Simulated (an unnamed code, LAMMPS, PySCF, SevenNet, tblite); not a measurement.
# Ladder of methods for the lattice constant a of rock-salt NaI

Reference value: 6.409 Å (measured, low temperature, zero-point motion not removed; as tabulated in Doll and Stoll (1998), arXiv:cond-mat/9801031).

| level (code) | value (Å) |
|---|---|
| EIM (LAMMPS) | 6.455 |
| GFN2-xTB (tblite) | 6.829 |
| SevenNet-0 | 6.514 |
| LDA (unnamed code) | (withheld) |
| PBE (unnamed code) | 6.530 |
| PBEsol+SOC (unnamed code) | 6.406 |
| PBE-D4 (unnamed code) | 6.408 |
| rVV10 (unnamed code) | (withheld) |
| r²SCAN+SOC (unnamed code) | 6.463 |
| PBE0 (unnamed code) | 6.482 |
| Hartree–Fock (unnamed code) | (withheld) |
| MP2 (PySCF) | (withheld) |

Problem. Some entries are withheld; supply them.

Solution. 
- LDA (unnamed code), value (Å): 6.260
- rVV10 (unnamed code), value (Å): 6.432
- Hartree–Fock (unnamed code), value (Å): 6.736
- MP2 (PySCF), value (Å): 6.369 ± 0.03

Differences against the reference: EIM +0.72 %, GFN2-xTB +6.55 %, SevenNet-0 +1.64 %, LDA -2.32 %, PBE +1.89 %, PBEsol+SOC -0.05 %, PBE-D4 -0.02 %, rVV10 +0.36 %, r²SCAN+SOC +0.84 %, PBE0 +1.14 %, Hartree–Fock +5.10 %, MP2 -0.62 %.

Leaving aside EIM (such potentials are often fitted to it): Once the reference is moved by up to 0.33 % (a margin picked here for doubts on the reference and the settings, and for temperature and zero-point motion) and values within 0.10 % count as equal, the nearest can be PBE-D4 (-0.02 %), PBEsol+SOC (-0.05 %), rVV10 (+0.36 %) or MP2 (-0.62 %). Farthest off among them: GFN2-xTB (+6.55 %).

The reference isn't brought to a static lattice, while the calculations are for one, so the differences are not the levels' errors alone. A static lattice is as a rule a little smaller than the measured one.  A ± on a computed value is a rough bar: the spread of its extrapolation, a floor set from checks against published values, or a statistical error. GFN2-xTB: the method was fitted mainly to molecules. GFN2-xTB: the run uses a supercell at the zone centre in place of a k mesh. Hartree–Fock: the cell's volume is over a tenth larger than the measured one, in the same rock-salt phase; the method leaves out electron correlation, and with it the dispersion attraction between the ions. Cutoffs and k meshes differ between the levels. The unnamed code's density-functional and Hartree–Fock values are scalar-relativistic unless marked +SOC, with PAW data made under PBE.

Empirical potentials (EIM) are fitted to chosen data: where that held the value shown, agreement is built in, and what lay outside the fit can be far off. Machine-learned potentials (SevenNet-0) are trained on DFT data: a solid inside that data is no test of them.

Differences are worked out from the printed values.
